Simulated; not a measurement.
**NO (nitric oxide): UCCSD(T)/STO-3G**

Aim: the energy change on altering one bond length of NO (nitric oxide) at UCCSD(T)/STO-3G, from 2 runs. 

The calculation is run with an electronic-structure code.

32 further runs of the same task are left out: 2 that didn't finish, 30 set aside as unsound or not needed.

**What is known from experiment.**

Nitric oxide is a stable gaseous radical with a regular $^2\Pi$ ground state, the $^2\Pi_{1/2}$ component lying below $^2\Pi_{3/2}$ [1]. Its electric dipole moment is small, $0.15872 \pm 0.00002$ D, a value quoted from earlier work [1].

The rotational and fine-structure constants come from high-resolution spectroscopy, with $1\sigma$ uncertainties. A joint fit to several isotopologues gives $Y_{01} = 51111.1842 \pm 0.0011$ MHz for $^{14}$N$^{16}$O [1]. This Dunham coefficient is close to, but not identical with, the Born–Oppenheimer equilibrium rotational constant. The same fit gives an equilibrium spin-orbit constant of $3695477.03 \pm 0.21$ MHz [1]. For $^{14}$N$^{18}$O in its vibrational ground state, terahertz measurements at room temperature on gas enriched to 97% in $^{18}$O give $3691991.767 \pm 0.053$ MHz [1]. The two differ by about 3485 MHz, mostly because the second is averaged over zero-point vibration; a calculation at the equilibrium bond length is therefore better compared with the first.

The magnetic hyperfine constants of $^{14}$N, measured in $^{14}$N$^{18}$O ($v=0$), are $a = 84.214 \pm 0.039$ MHz for the nuclear spin-orbital term, $b_F = 22.425 \pm 0.14$ MHz for the Fermi contact term, and $c = -58.871 \pm 0.2$ MHz and $d = 112.585 \pm 0.011$ MHz for the dipolar terms [1]. For $^{17}$O, the joint fit gives $a = -173.0583 \pm 0.01$ MHz, $b_F = -35.460 \pm 0.11$ MHz, $c = 92.871 \pm 0.17$ MHz and $d = -206.1216 \pm 0.007$ MHz [1]. All four signs are reversed between the nuclei, as their magnetic moments have opposite signs.

The quadrupole coupling constants of $^{14}$N in $^{14}$N$^{18}$O are $eQq_1 = -1.837 \pm 0.027$ MHz (axial) and $eQq_2 = 23.76 \pm 0.74$ MHz (perpendicular) [1]. The corresponding $^{17}$O values are $-1.425 \pm 0.047$ MHz and $-30.02 \pm 1.6$ MHz [1].

At the nitrogen K-edge, the static soft X-ray absorption spectrum of the gas, recorded with a high-harmonic source, has a strong peak at 399.8 eV and weak peaks around 407.5 eV [2]. They are assigned, with the help of ab initio calculations, to excitation of a nitrogen 1s electron into the $2\pi$ orbital and into Rydberg orbitals, respectively [2]. The measured spectrum agrees well with a synchrotron reference [2].

Sources

[1] "Terahertz spectroscopy of N$^{18}$O and isotopic invariant fit of several nitric oxide isotopologs" (2014, arXiv:1412.4974)
[2] "Real-time observation of electronic, vibrational, and rotational dynamics in nitric oxide with attosecond soft X-ray pulses at 400 eV" (2019, arXiv:1904.10456)

This is context; the session makes no direct comparison.

**1. The molecule**

The species is NO (2 atoms), meant as a doublet with charge 0. As SMILES, `[N]=O`. The coordinates come from a PBE0-D4/def2-TZVP relaxation.

Bond lengths: N1–O2 1.140 Å.

**2. The energy at UCCSD(T)/STO-3G**

molecule.yaml

```yaml
crystal:
  periodic: [false, false, false]
  atoms:
    - {symbol: "N", position_ang: [-0.483620, 0.177030, -0.243990]}
    - {symbol: O, position_ang: [0.483620, -0.177030, 0.243990]}
basis:
  gaussian: {orbitals: STO-3G}
scf: {omitted_lower_state_checks: [cluster_reference, increment]}
magnetization: {spin_polarized: true, initial_magnetization: 1}
accuracy: high
correlation: {method: ccsd_t, frozen_orbitals: {"N": 1, O: 1}}
```

Command:

```sh
$ dft run molecule.yaml --threads 1 --pin off --max-ram 3480MiB --events-out events.jsonl --progress --plain --runs-dir runs
```

The program printed (excerpt; [...] marks lines left out):

```text
Warning: RAYON_NUM_THREADS=1 ignored (pool sized by the plan → 1); use --threads N
Functional definition: HF
  name "HF"
[...]
149 factors; integrals over basis functions are off by at most 3.2e-8 eV
[...]
mean field -3470.17433078 eV, -127.5265544874 hartree, gradient 2.5e-8 eV, S^2 0.911108; 2 other end points of the search recorded, 0 dependent functions left out
2 core orbitals not correlated: weight in the atoms' cores, before any rotation towards them, 1.000 or more for the frozen orbitals, at most 0.000 for the correlated occupied ones
reference -3470.17433078 eV, -127.5265544874 hartree; 6, 5 occupied and 2, 3 virtual orbitals, 149 factors
second order -2.61741245 eV of doubles, -0.00000000 eV of singles
cycle   1  -2.82753565 eV  change   -2.1e-1 eV  update   8.5e-2
[...]
cycle  24  -3.36354242 eV  change  -7.0e-10 eV  update  4.1e-10
perturbative correction -0.05428167 eV, -0.0019948147 hartree
Total energy: -3473.59215487 eV, -127.6521572062 hartree
Checks for a lower state left out: cluster_reference, increment
```

Run time: 0.26 s. Hardware: 1 thread of Arm Neoverse V1, shared host.

**3. The distorted shape, same level**

molecule.yaml

```yaml
crystal:
  periodic: [false, false, false]
  atoms:
    - {symbol: N, position_ang: [-0.725438, 0.265548, -0.365989]}
    - {symbol: O, position_ang: [0.483620, -0.177030, 0.243990]}
basis:
  gaussian:
    orbitals: STO-3G
magnetization:
  spin_polarized: true
  initial_magnetization: 1
correlation:
  method: ccsd_t
  frozen_orbitals: {"N": 1, O: 1}
accuracy: high
scf:
  omitted_lower_state_checks: [cluster_reference, increment]
```

Command:

```sh
$ dft run molecule.yaml --threads 1 --pin off --max-ram 3480MiB --events-out events.jsonl --progress --plain --runs-dir runs
```

The program printed (excerpt; [...] marks lines left out):

```text
Warning: RAYON_NUM_THREADS=1 ignored (pool sized by the plan → 1); use --threads N
[... 2 set-up lines as earlier in the session ...]
[...]
149 factors; integrals over basis functions are off by at most 4.7e-8 eV
[...]
mean field -3470.67038293 eV, -127.5447840677 hartree, gradient 4.5e-8 eV, S^2 1.638440; 12 other end points of the search recorded, 0 dependent functions left out
2 core orbitals not correlated: weight in the atoms' cores, before any rotation towards them, 1.000 or more for the frozen orbitals, at most 0.000 for the correlated occupied ones
reference -3470.67038293 eV, -127.5447840677 hartree; 6, 5 occupied and 2, 3 virtual orbitals, 149 factors
second order -1.13432464 eV of doubles, -0.00000000 eV of singles
cycle   1  -1.40019164 eV  change   -2.7e-1 eV  update   7.8e-2
[...]
cycle  38  -2.77322854 eV  change  -1.5e-10 eV  update  2.0e-10
perturbative correction -0.05394710 eV, -0.0019825194 hartree
Total energy: -3473.49755856 eV, -127.6486808560 hartree
Checks for a lower state left out: cluster_reference, increment
```

Run time: 0.34 s. Hardware: 1 thread of Arm Neoverse V1, shared host.

**4. What came out**

At UCCSD(T)/STO-3G, 2 core orbitals frozen:

```
                                                         quantity          value
                                        first shape: total energy  -127.65216 Eh
         first shape: correlation energy (2 core orbitals frozen)     -125.6 mEh
                                      first shape: (T) correction      -1.99 mEh
                   first shape: ⟨S²⟩ of the reference determinant          0.911
                                       first shape: T1 diagnostic          0.052
                                    distorted shape: total energy  -127.64868 Eh
     distorted shape: correlation energy (2 core orbitals frozen)     -103.9 mEh
                                  distorted shape: (T) correction      -1.98 mEh
               distorted shape: ⟨S²⟩ of the reference determinant          1.638
                                   distorted shape: T1 diagnostic          0.114
energy change with the N1–O2 bond stretched from 1.140 to 1.425 Å       0.095 eV
```

In words: With the N1–O2 bond stretched from 1.140 to 1.425 Å the energy rises by 0.09 eV (2.2 kcal/mol). The first shape isn't relaxed at this level, so the change isn't measured from a minimum. The minimal basis adds a large error of its own. ⟨S²⟩ (first shape) is 0.91 where a pure doublet has 0.75: the reference is spin-contaminated. The T1 diagnostic (first shape) of 0.052 is above the customary mark for such species, so a single reference may not serve. The triples (first shape) make up 1.6 % of the correlation energy. ⟨S²⟩ (distorted shape) is 1.64 where a pure doublet has 0.75: the reference is spin-contaminated. The T1 diagnostic (distorted shape) of 0.114 is above the customary mark for such species, so a single reference may not serve.
